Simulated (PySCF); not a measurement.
dihydrogen (H2), singlet, at the geometry of the source list; PBE/cc-pVTZ, polarisability in PySCF.

PySCF was given this input:
```python
from pyscf import gto, scf, dft
from pyscf.prop import polarizability

mol = gto.Mole()
mol.atom = '''
    H     0.00000000    0.00000000    0.36858300
    H     0.00000000    0.00000000   -0.36858300
'''
mol.basis = 'cc-pvtz'
mol.verbose = 4
mol.build()

mf = dft.RKS(mol)
mf.xc = 'pbe'
mf.kernel()
alpha = mf.Polarizability().polarizability()[2, 2]
print('alpha_zz =', alpha)
```

What the program printed (banner, timings and long lists left out):

```
site-packages/pyscf/prop/efg/rhf.py:45: UserWarning: Module EFG is under testing
  warnings.warn('Module EFG is under testing')
site-packages/pyscf/prop/efg/dhf.py:30: UserWarning: Module EFG is under testing
  warnings.warn('Module EFG is under testing')
site-packages/pyscf/prop/zfs/uhf.py:40: UserWarning: Module ZFS is under testing
  warnings.warn('Module ZFS is under testing')
site-packages/pyscf/prop/gtensor/uhf.py:43: UserWarning: Module g-tensor is under testing
  warnings.warn('Module g-tensor is under testing')
site-packages/pyscf/prop/gtensor/uks.py:41: UserWarning: Module g-tensor is under testing
  warnings.warn('Module g-tensor is under testing')
site-packages/pyscf/prop/hfc/uks.py:35: UserWarning: Module HFC is under testing
  warnings.warn('Module HFC is under testing')
site-packages/pyscf/prop/magnetizability/rhf.py:39: UserWarning: Module magnetizability is under testing
  warnings.warn('Module magnetizability is under testing')
site-packages/pyscf/prop/magnetizability/uhf.py:37: UserWarning: Module magnetizability is under testing
  warnings.warn('Module magnetizability is under testing')
site-packages/pyscf/prop/magnetizability/rks.py:37: UserWarning: Module magnetizability is under testing
  warnings.warn('Module magnetizability is under testing')
site-packages/pyscf/prop/magnetizability/uks.py:39: UserWarning: Module magnetizability is under testing
  warnings.warn('Module magnetizability is under testing')
site-packages/pyscf/prop/polarizability/uhf.py:34: UserWarning: Module polarizability is under testing
  warnings.warn('Module polarizability is under testing')
site-packages/pyscf/prop/polarizability/rks.py:29: UserWarning: Module polarizability is under testing
  warnings.warn('Module polarizability is under testing')
site-packages/pyscf/prop/polarizability/uks.py:29: UserWarning: Module polarizability is under testing
  warnings.warn('Module polarizability is under testing')
PySCF version 2.14.0

[INPUT] verbose = 4
[INPUT] num. atoms = 2
[INPUT] num. electrons = 2
[INPUT] charge = 0
[INPUT] spin (= nelec alpha-beta = 2S) = 0
[INPUT] symmetry False subgroup None
[INPUT] Mole.unit = angstrom
[INPUT] Symbol           X                Y                Z      unit          X                Y                Z       unit  Magmom
[INPUT]  1 H      0.000000000000   0.000000000000   0.368583000000 AA    0.000000000000   0.000000000000   0.696520924171 Bohr   0.0
[INPUT]  2 H      0.000000000000   0.000000000000  -0.368583000000 AA    0.000000000000   0.000000000000  -0.696520924171 Bohr   0.0

nuclear repulsion = 0.717853524063779
number of shells = 12
number of NR pGTOs = 32
number of NR cGTOs = 28
basis = cc-pvtz
ecp = {}

******** <class 'pyscf.dft.rks.RKS'> ********
method = RKS
initial guess = minao
damping factor = 0
level_shift factor = 0
DIIS = <class 'pyscf.scf.diis.CDIIS'>
diis_start_cycle = 1
diis_space = 8
diis_damp = 0
SCF conv_tol = 1e-09
SCF conv_tol_grad = None
SCF max_cycles = 50
direct_scf = True
direct_scf_tol = 1e-13
XC library pyscf.dft.libxc version 7.1.2
    S. Lehtola, C. Steigemann, M. J. T. Oliveira, and M. A. L. Marques,  SoftwareX 7, 1–5 (2018)
XC functionals = pbe
    J. P. Perdew, K. Burke, and M. Ernzerhof,  Phys. Rev. Lett. 77, 3865 (1996)
    J. P. Perdew, K. Burke, and M. Ernzerhof,  Phys. Rev. Lett. 78, 1396 (1997)
    J. P. Perdew, K. Burke, and M. Ernzerhof,  Phys. Rev. Lett. 77, 3865 (1996)
    J. P. Perdew, K. Burke, and M. Ernzerhof,  Phys. Rev. Lett. 78, 1396 (1997)
radial grids:
    Treutler-Ahlrichs [JCP 102, 346 (1995); DOI:10.1063/1.469408] (M4) radial grids

becke partition: Becke, JCP 88, 2547 (1988); DOI:10.1063/1.454033
pruning grids: <function nwchem_prune>
grids dens level: 3
symmetrized grids: False
atomic radii adjust function: <function treutler_atomic_radii_adjust>
small_rho_cutoff = 0
Set gradient conv threshold to 3.16228e-05
Initial guess from minao.
tot grids = 19616
init E= -0.962401053474399
  HOMO = -0.428275154597375  LUMO = 0.0266745341255687  gap/eV = 12.37981
cycle= 1 E= -1.16454513182594  delta_E= -0.202  |g|= 0.0598  |ddm|= 0.488
  HOMO = -0.365462199173168  LUMO = 0.0506471694548675  gap/eV = 11.32291
cycle= 2 E= -1.16584061535697  delta_E= -0.0013  |g|= 0.0209  |ddm|= 0.0655
  HOMO = -0.382004458598421  LUMO = 0.0439293125618559  gap/eV = 11.59025
cycle= 3 E= -1.16602629810544  delta_E= -0.000186  |g|= 0.00013  |ddm|= 0.0174
  HOMO = -0.381872733031664  LUMO = 0.0439762224026526  gap/eV = 11.58794
cycle= 4 E= -1.16602630539485  delta_E= -7.29e-09  |g|= 4.32e-06  |ddm|= 0.000127
  HOMO = -0.381877118145418  LUMO = 0.043974365089857  gap/eV = 11.58801
cycle= 5 E= -1.16602630540244  delta_E= -7.6e-12  |g|= 9.97e-08  |ddm|= 3.47e-06
  HOMO = -0.38187699725393  LUMO = 0.0439744220692675  gap/eV = 11.58801
Extra cycle  E= -1.16602630540245  delta_E= -5.77e-15  |g|= 3.36e-08  |ddm|= 1.06e-07
converged SCF energy = -1.16602630540245
Isotropic polarizability 4.06000542151
Polarizability anisotropy 4.18658889816
alpha_zz = 6.851064686949354
```
